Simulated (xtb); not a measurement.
xtb input (GFN2-xTB):

```bash
xtb mol.xyz --gfn 2 --ohess tight --chrg 0 --uhf 0
```
mol.xyz:
```
14

C      0.73939396     1.82424707    -0.00623791
C      0.67839478     0.32432500     0.01247412
C     -0.71360291    -0.25864026     0.00516402
C     -0.67258337    -1.83089238     0.02509242
H      1.70679551     2.25322367     0.02465356
H     -1.68256366    -2.21796327     0.02140354
H      0.21321349     2.23387467     0.85544143
H      0.22580605     2.19100501    -0.90653399
H     -0.14878970    -2.20570751     0.86007224
H     -0.20180259    -2.20769808    -0.92290591
H      1.26400270    -0.03671050    -0.87117190
H      1.23147717    -0.11113417     0.88404290
H     -1.22996639     0.04103573    -0.89732210
H     -1.20953678     0.03801110     0.86578357
```

Output:

```
-----------------------------------------------------------
     |                   =====================                   |
     |                           x T B                           |
     |                   =====================                   |
     |                         S. Grimme                         |
     |          Mulliken Center for Theoretical Chemistry        |
     |                    University of Bonn                     |
      -----------------------------------------------------------

   xtb is free software: you can redistribute it and/or modify it under
   the terms of the GNU Lesser General Public License as published by
   the Free Software Foundation, either version 3 of the License, or
   (at your option) any later version.

   xtb is distributed in the hope that it will be useful,
   but WITHOUT ANY WARRANTY; without even the implied warranty of
   MERCHANTABILITY or FITNESS FOR A PARTICULAR PURPOSE.  See the
   GNU Lesser General Public License for more details.

   Cite this work as:
   * C. Bannwarth, E. Caldeweyher, S. Ehlert, A. Hansen, P. Pracht,
     J. Seibert, S. Spicher, S. Grimme, WIREs Comput. Mol. Sci., 2020, 11,
     e01493. DOI: 10.1002/wcms.1493

   for GFN2-xTB:
   * C. Bannwarth, S. Ehlert and S. Grimme., J. Chem. Theory Comput., 2019,
     15, 1652-1671. DOI: 10.1021/acs.jctc.8b01176
   for GFN1-xTB:
   * S. Grimme, C. Bannwarth, P. Shushkov, J. Chem. Theory Comput., 2017,
     13, 1989-2009. DOI: 10.1021/acs.jctc.7b00118
   for GFN0-xTB:
   * P. Pracht, E. Caldeweyher, S. Ehlert, S. Grimme, ChemRxiv, 2019, preprint.
     DOI: 10.26434/chemrxiv.8326202.v1
   for GFN-FF:
   * S. Spicher and S. Grimme, Angew. Chem. Int. Ed., 2020, 59, 15665-15673.
     DOI: 10.1002/anie.202004239

   for ALPB and GBSA implicit solvation:
   * S. Ehlert, M. Stahn, S. Spicher, S. Grimme, J. Chem. Theory Comput.,
     2021, 17, 4250-4261. DOI: 10.1021/acs.jctc.1c00471

   for ddCOSMO and CPCM-X implicit solvation:
   * M. Stahn, S. Ehlert, S. Grimme, J. Phys. Chem. A,
     2023, XX, XXXX-XXXX. DOI: 10.1021/acs.jpca.3c04382

   for DFT-D4:
   * E. Caldeweyher, C. Bannwarth and S. Grimme, J. Chem. Phys., 2017,
     147, 034112. DOI: 10.1063/1.4993215
   * E. Caldeweyher, S. Ehlert, A. Hansen, H. Neugebauer, S. Spicher,
     C. Bannwarth and S. Grimme, J. Chem. Phys., 2019, 150, 154122.
     DOI: 10.1063/1.5090222
   * E. Caldeweyher, J.-M. Mewes, S. Ehlert and S. Grimme, Phys. Chem. Chem. Phys.
     2020, 22, 8499-8512. DOI: 10.1039/D0CP00502A

   for sTDA-xTB:
   * S. Grimme and C. Bannwarth, J. Chem. Phys., 2016, 145, 054103.
     DOI: 10.1063/1.4959605

   in the mass-spec context:
   * V. Asgeirsson, C. Bauer and S. Grimme, Chem. Sci., 2017, 8, 4879.
[...]
 * 2 distinct bonds (by element types)

   Z      Z             #   av. dist./Å        max./Å        min./Å
   1 H    6 C          10     1.0897826     1.0926099     1.0876780
   6 C    6 C           3     1.5247355     1.5267928     1.5236654

           -------------------------------------------------
          |               Frequency Printout                |
           -------------------------------------------------
 projected vibrational frequencies (cm⁻¹)
eigval :       -0.00    -0.00     0.00     0.00     0.00     0.00
eigval :      109.16   214.47   246.42   265.76   427.01   776.40
eigval :      847.40   893.47   967.65  1002.56  1074.55  1110.20
eigval :     1164.52  1202.16  1257.61  1285.42  1304.17  1372.14
eigval :     1414.72  1418.17  1497.07  1499.89  1505.08  1505.30
eigval :     1507.80  1508.71  2958.43  2971.72  2976.28  2982.43
eigval :     3027.52  3029.47  3029.85  3032.33  3036.10  3036.75
 reduced masses (amu)
   1:  9.19   2:  8.96   3:  9.23   4:  9.93   5:  9.00   6:  6.27   7:  6.84   8:  1.52
   9:  2.26  10:  7.79  11:  8.80  12:  1.74  13:  2.22  14:  6.52  15:  2.00  16:  2.84
  17: 10.00  18:  8.16  19:  7.22  20:  6.02  21:  3.40  22:  1.77  23:  3.86  24:  5.19
  25:  3.26  26:  3.13  27:  1.87  28:  1.83  29:  1.56  30:  1.51  31:  1.71  32:  1.59
  33:  1.92  34:  2.02  35:  1.45  36:  1.52  37:  1.96  38:  1.95  39:  1.92  40:  1.92
  41:  1.28  42:  1.28
Molecule has the following symmetry elements: (i) (C2) (sigma)
It seems to be the C2h point group
 IR intensities (km·mol⁻¹)
   1:  0.00   2:  0.00   3:  0.00   4:  0.00   5:  0.00   6:  0.00   7:  0.01   8:  0.01
   9:  0.00  10:  0.40  11:  0.00  12: 10.07  13:  0.00  14:  0.00  15:  2.12  16: 11.90
  17:  0.46  18:  0.00  19:  0.00  20:  0.00  21:  0.60  22:  0.00  23:  2.53  24:  0.00
  25:  0.00  26:  1.72  27:  0.62  28:  0.00  29:  0.16  30:  4.82  31:  2.68  32:  0.01
  33:  0.01  34: 83.13  35:  0.07  36: 63.02  37:  3.89  38: 95.72  39: 24.54  40:116.14
  41: 53.15  42:  8.03
 Raman intensities (Ä⁴*amu⁻¹)
   1:  0.00   2:  0.00   3:  0.00   4:  0.00   5:  0.00   6:  0.00   7:  0.00   8:  0.00
   9:  0.00  10:  0.00  11:  0.00  12:  0.00  13:  0.00  14:  0.00  15:  0.00  16:  0.00
  17:  0.00  18:  0.00  19:  0.00  20:  0.00  21:  0.00  22:  0.00  23:  0.00  24:  0.00
  25:  0.00  26:  0.00  27:  0.00  28:  0.00  29:  0.00  30:  0.00  31:  0.00  32:  0.00
  33:  0.00  34:  0.00  35:  0.00  36:  0.00  37:  0.00  38:  0.00  39:  0.00  40:  0.00
  41:  0.00  42:  0.00
 output can be read by thermo (or use thermo option).
 writing <g98.out> molden fake output.
 recommended (thermochemical) frequency scaling factor: 1.0
           -------------------------------------------------
          |             Thermodynamic Functions             |
           -------------------------------------------------

c2h symmetry found (for desy threshold:  0.10E+00) used in thermo

          ...................................................
          :                      SETUP                      :
          :.................................................:
          :  # frequencies                          36      :
          :  # imaginary freq.                       0      :
          :  linear?                             false      :
          :  only rotor calc.                    false      :
          :  symmetry                              c2h      :
          :  rotational number                       2      :
          :  scaling factor                  1.0000000      :
          :  rotor cutoff                   50.0000000 cm⁻¹ :
          :  imag. cutoff                  -20.0000000 cm⁻¹ :
          :.................................................:

    mode    ω/cm⁻¹     T·S(HO)/kcal·mol⁻¹    T·S(FR)/kcal·mol⁻¹   T·S(vib)
   ------------------------------------------------------------------------
       1    109.16    -0.97907 ( 95.78%)    -0.82480 (  4.22%)    -0.97256
       2    214.47    -0.59789 ( 99.71%)    -0.62496 (  0.29%)    -0.59797
       3    246.42    -0.52356 ( 99.83%)    -0.58384 (  0.17%)    -0.52366
       4    265.76    -0.48408 ( 99.87%)    -0.56147 (  0.13%)    -0.48418
   ------------------------------------------------------------------------

   temp. (K)  partition function   enthalpy   heat capacity  entropy
                                   cal/mol     cal/K/mol   cal/K/mol   J/K/mol
 298.15  VIB   9.57                 1854.723     13.436     10.688
         ROT  0.251E+05              888.752      2.981     23.115
         INT  0.240E+06             2743.475     16.417     33.804
         TR   0.429E+27             1481.254      4.968     38.083
         TOT                        4224.7294    21.3850    71.8868   300.7745

       T/K    H(0)-H(T)+PV         H(T)/Eh          T*S/Eh         G(T)/Eh
   ------------------------------------------------------------------------
    298.15    0.673253E-02    0.137633E+00    0.341557E-01    0.103477E+00
   ------------------------------------------------------------------------

         :::::::::::::::::::::::::::::::::::::::::::::::::::::
         ::                  THERMODYNAMIC                  ::
         :::::::::::::::::::::::::::::::::::::::::::::::::::::
         :: total free energy         -13.561649994914 Eh   ::
         ::.................................................::
         :: total energy              -13.665127280393 Eh   ::
         :: zero point energy           0.130900499606 Eh   ::
         :: G(RRHO) w/o ZPVE           -0.027423214127 Eh   ::
         :: G(RRHO) contrib.            0.103477285479 Eh   ::
Note: The following floating-point exceptions are signalling: IEEE_UNDERFLOW_FLAG IEEE_DENORMAL
normal termination of xtb
         :::::::::::::::::::::::::::::::::::::::::::::::::::::

optimized geometry written to: xtbopt.xyz

           -------------------------------------------------
          | TOTAL ENERGY              -13.665127280393 Eh   |
          | TOTAL ENTHALPY            -13.527494245969 Eh   |
          | TOTAL FREE ENERGY         -13.561649994914 Eh   |
          | GRADIENT NORM               0.000169610013 Eh/α |
          | HOMO-LUMO GAP              13.802350268849 eV   |
           -------------------------------------------------

------------------------------------------------------------------------
------------------------------------------------------------------------
 total:
 SCF:
 ANC optimizer:
 analytical hessian:
```
